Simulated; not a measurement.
2H MoTe2: PBE at its full settings (plane-wave cutoff 520 eV, 12×12×4 k mesh (along the axes of the cell as run), Fermi–Dirac smearing 0.01 eV, no spin polarisation, scalar-relativistic PAW data made under PBE) and at cheaper ones, in a cell of 6 atoms with Γ-centred meshes.

```json
[
 {"level and setting": "PBE", "equilibrium lattice constant a (Å)": "3.557", "lattice parameter c (Å)": "15.342", "bulk modulus B0 (GPa)": "4.86"},
 {"level and setting": "PBE (4×4×4 k mesh)", "equilibrium lattice constant a (Å)": "3.553", "lattice parameter c (Å)": "[?]", "bulk modulus B0 (GPa)": "[?]"}
]
```

Task: Estimate the withheld entries.

Result: 
- PBE (4×4×4 k mesh), lattice parameter c (Å): 15.041
- PBE (4×4×4 k mesh), bulk modulus B0 (GPa): 6.86

Largest shifts from the full settings: lattice constant a -0.11 % (PBE (4×4×4 k mesh)), against a difference of +1.11 % of the full result from the reference 3.518 Å (measured, 300 K, no zero-point or thermal correction; as tabulated in arXiv:1605.07067); lattice parameter c -1.96 % (PBE (4×4×4 k mesh)), against a difference of +9.79 % of the full result from the reference 13.974 Å (measured, 300 K, no zero-point or thermal correction; as tabulated in arXiv:1605.07067); bulk modulus +41 % (PBE (4×4×4 k mesh)).

The full settings aren't shown to be converged themselves.

Caveats: for a layered or molecular solid the relaxed cell lies over 5 % above the published volume, where the minimum can be shallow (PBE, PBE (4×4×4 k mesh)); the cell comes from a level without a dispersion term, which matters for the spacing of layers, chains or molecules (PBE, PBE (4×4×4 k mesh)). The program's density-functional and Hartree–Fock values are scalar-relativistic unless marked +SOC, with PAW data made under PBE.

Run with cheap settings on purpose, which may leave them unconverged: PBE (4×4×4 k mesh).
